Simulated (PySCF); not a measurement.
## The 2-electron isoelectronic series, spin-free X2C

Calculated with PySCF 2.14 from differences of total energies of unrestricted determinants, without spin-orbit coupling. Each ion has its own even-tempered basis scaled to its charge (18s7p4d4f3g for the first); frozen: nothing. Ionisation energies in eV, correlation energies of the ion in mhartree.

```json
{"ion": "He", "configuration": "1s2 (1S)", "UHF": "23.447", "LDA": "24.303", "PBE": "24.468", "PBE0": "24.448", "r2SCAN": "24.621", "MP2 (all electrons)": "24.445", "CCSD (all electrons)": "24.581", "E_corr MP2": "-36.7", "E_corr CCSD(T)": "-41.7", "NIST (with spin-orbit, Breit and QED)": "24.587"}
{"ion": "Ne⁸⁺", "configuration": "1s2 (1S)", "UHF": "1194.9", "LDA": "1187.9", "PBE": "1194.6", "PBE0": "1194.9", "r2SCAN": "1196.2", "MP2 (all electrons)": "1196.1", "CCSD (all electrons)": "1196.1", "E_corr MP2": "-44.3", "E_corr CCSD(T)": "-45.5", "NIST (with spin-orbit, Breit and QED)": "1195.8 (t)"}
{"ion": "K¹⁷⁺", "configuration": "1s2 (1S)", "UHF": "4611.9", "LDA": "4594.8", "PBE": "4610.3", "PBE0": "4610.9", "r2SCAN": "4613.4", "MP2 (all electrons)": "4613.2", "CCSD (all electrons)": "4613.2", "E_corr MP2": "-46.4", "E_corr CCSD(T)": "-47.0", "NIST (with spin-orbit, Breit and QED)": "4610.8 (t)"}
{"ion": "Co²⁵⁺", "configuration": "1s2 (1S)", "UHF": "9550.4", "LDA": "9523.8", "PBE": "9547.7", "PBE0": "9548.7", "r2SCAN": "9552.1", "MP2 (all electrons)": "9551.7", "CCSD (all electrons)": "9551.8", "E_corr MP2": "-48.3", "E_corr CCSD(T)": "-48.8", "NIST (with spin-orbit, Breit and QED)": "9544.2 (t)"}
{"ion": "Br³³⁺", "configuration": "1s2 (1S)", "UHF": "16333.3", "LDA": "16296.7", "PBE": "16329.8", "PBE0": "16331.0", "r2SCAN": "16335.3", "MP2 (all electrons)": "16334.6", "CCSD (all electrons)": "16334.6", "E_corr MP2": "-50.7", "E_corr CCSD(T)": "-51.0", "NIST (with spin-orbit, Breit and QED)": "16317.0 (t)"}
{"ion": "Ru⁴²⁺", "configuration": "1s2 (1S)", "UHF": "26265.4", "LDA": "26217.4", "PBE": "26261.8", "PBE0": "26262.9", "r2SCAN": "26268.2", "MP2 (all electrons)": "26266.9", "CCSD (all electrons)": "26266.9", "E_corr MP2": "-54.0", "E_corr CCSD(T)": "-54.3", "NIST (with spin-orbit, Breit and QED)": "26229.9 (t)"}
{"ion": "Te⁵⁰⁺", "configuration": "1s2 (1S)", "UHF": "37258.3", "LDA": "37199.6", "PBE": "37255.2", "PBE0": "37256.2", "r2SCAN": "37262.2", "MP2 (all electrons)": "37259.9", "CCSD (all electrons)": "37259.9", "E_corr MP2": "-57.7", "E_corr CCSD(T)": "-58.0", "NIST (with spin-orbit, Breit and QED)": "37196.5 (t)"}
{"ion": "Nd⁵⁸⁺", "configuration": "1s2 (1S)", "UHF": "50438.5", "LDA": "50368.7", "PBE": "50437.0", "PBE0": "50437.6", "r2SCAN": "50444.0", "MP2 (all electrons)": "50440.2", "CCSD (all electrons)": "50440.2", "E_corr MP2": "-62.3", "E_corr CCSD(T)": "-62.5", "NIST (with spin-orbit, Breit and QED)": "50339.59 ± 0.06 (t)"}
{"ion": "Er⁶⁶⁺", "configuration": "1s2 (1S)", "UHF": "65997.9", "LDA": "65916.4", "PBE": "65999.4", "PBE0": "65999.3", "r2SCAN": "66005.8", "MP2 (all electrons)": "65999.7", "CCSD (all electrons)": "65999.7", "E_corr MP2": "-68.0", "E_corr CCSD(T)": "-68.3", "NIST (with spin-orbit, Breit and QED)": "65848.24 ± 0.12 (t)"}
{"ion": "Os⁷⁴⁺", "configuration": "1s2 (1S)", "UHF": "84191.4", "LDA": "84097.8", "PBE": "84198.2", "PBE0": "84196.7", "r2SCAN": "84203.1", "MP2 (all electrons)": "84193.5", "CCSD (all electrons)": "84193.5", "E_corr MP2": "-75.3", "E_corr CCSD(T)": "-75.6", "NIST (with spin-orbit, Breit and QED)": "83976.18 ± 0.22 (t)"}
{"ion": "Po⁸²⁺", "configuration": "1s2 (1S)", "UHF": "105363.4", "LDA": "105257.2", "PBE": "105378.8", "PBE0": "105375.1", "r2SCAN": "105380.6", "MP2 (all electrons)": "105365.7", "CCSD (all electrons)": "105365.7", "E_corr MP2": "-84.9", "E_corr CCSD(T)": "-85.2", "NIST (with spin-orbit, Breit and QED)": "105064.3 ± 0.4 (t)"}
{"ion": "U⁹⁰⁺", "configuration": "1s2 (1S)", "UHF": "129979.6", "LDA": "129860.5", "PBE": "130008.6", "PBE0": "130001.5", "r2SCAN": "130005.4", "MP2 (all electrons)": "129982.3", "CCSD (all electrons)": "129982.3", "E_corr MP2": "-97.7", "E_corr CCSD(T)": "-98.0", "NIST (with spin-orbit, Breit and QED)": "129569.9 ± 0.7 (t)"}
{"ion": "Fm⁹⁸⁺", "configuration": "1s2 (1S)", "UHF": "158703.0", "LDA": "158571.2", "PBE": "158753.7", "PBE0": "158741.2", "r2SCAN": "158742.2", "MP2 (all electrons)": "158706.1", "CCSD (all electrons)": "158706.2", "E_corr MP2": "-115.6", "E_corr CCSD(T)": "-116.0", "NIST (with spin-orbit, Breit and QED)": "158171 ± 6 (t)"}
{"ion": "Hs¹⁰⁶⁺", "configuration": "1s2 (1S)", "UHF": "192490.1", "LDA": "192346.9", "PBE": "192575.6", "PBE0": "192554.3", "r2SCAN": "192550.9", "MP2 (all electrons)": "192494.0", "CCSD (all electrons)": "192494.0", "E_corr MP2": "-142.1", "E_corr CCSD(T)": "-142.5", "NIST (with spin-orbit, Breit and QED)": "191784 ± 12 (t)"}
```

Each ion has its own basis, so a series isn't perfectly smooth.

NIST values marked (s) are semi-empirical, (t) theoretical. Open shells are high-spin determinants of the terms that Hund's rules give.

At high Z the X2C-1e correlation energies are inflated by the missing two-electron picture change in the 1s pairs.
